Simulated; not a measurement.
## ZrMo₂: computed property card

ZrMo₂:
```
ZrMo2
1.0
    0.00000     3.80554     3.80554
    3.80554     0.00000     3.80554
    3.80554     3.80554     0.00000
Zr Mo
2 4
Direct
  0.75000   0.75000   0.75000
  0.50000   0.50000   0.50000
  0.12500   0.62500   0.12500
  0.12500   0.12500   0.12500
  0.62500   0.12500   0.12500
  0.12500   0.12500   0.62500
```

Space group Fd-3m (No. 227), cubic Laves (MgCu2 type); conventional cell a = 7.611 Å, b = 7.611 Å, c = 7.611 Å, α = 90.00°, β = 90.00°, γ = 90.00°.

Method: DFT-PBE with PAW potentials. Geometry: relaxed at this level of theory. Other levels are named where they apply.

**Cell and energy**

```
Quantity                                                       Value
-----------------------------------------------------  -------------
Volume per atom                                             18.37 Å³
Density                                                   8.53 g/cm³
Formation energy from the elements (no fitted shifts)  -0.14 eV/atom
```

**Electronic structure**

```
Item                                                                        Result
------------------------------------  --------------------------------------------
Electronic character                                             metallic (no gap)
Density of states at the Fermi level  0.55 states/eV per atom (mean over ±0.08 eV)
Gap with spin–orbit coupling                                       none (metallic)
```

**Mechanics**

```
Property                                                                       Value
--------------------------------------------  --------------------------------------
Bulk modulus (Birch–Murnaghan fit)                                           189 GPa
Pressure derivative B′                                                           3.9
Elastic constants (relaxed ions, GPa)               C11 = 256, C12 = 155, C44 = 64.1
Mechanical stability                          stable (all eigenvalues of C positive)
Hill bulk and shear moduli                                          189 and 58.2 GPa
Young's modulus                                                              158 GPa
Poisson's ratio                                                                 0.36
Debye temperature from the elastic constants                                   332 K
```

**Phonons**

```
Item                                            Value
-----------------------------  ----------------------
Highest zone-centre frequency                319 cm⁻¹
Zone-centre stability          no imaginary mode at Γ
```

**Charges**

```
Item                         Result
-------------  --------------------
Bader charges  Zr +1.28, Mo -0.64 e
```

Measured values beside these (the calculation is for a static lattice, so differences also hold thermal and zero-point effects unless the basis says static lattice):

| quantity | measured | PBE | basis and source |
|---|---|---|---|
| ΔH_f (eV/atom) | -0.06 | -0.14 | room temperature; 298 K; as given in Amanda Wang, Ryan Kingsbury, Matthew McDermott et al., Scientific Reports (2021), doi:10.1038/s41598-021-94550-5 |

The workflow started from a Materials Project entry (that database holds measured and hypothetical structures alike); the Crystallography Open Database files this formula in space group No. 227, but the cells were not matched. Its standing as an ambient phase is unchecked. The PBE relaxation kept the symmetry of its start. No spin polarisation was allowed. As this level gives no gap, shear constants depend on the k-mesh and smearing (Fermi–Dirac, 0.1 eV here). As this level gives no gap, phonon frequencies hold no LO–TO term and depend on the k-mesh and smearing (Fermi–Dirac, 0.1 eV here). The references are the lowest solids computed at this level, not always the standard phases. Spin–orbit coupling is left out wherever it is not named.

Potentials: the later of the program's two PAW sets.
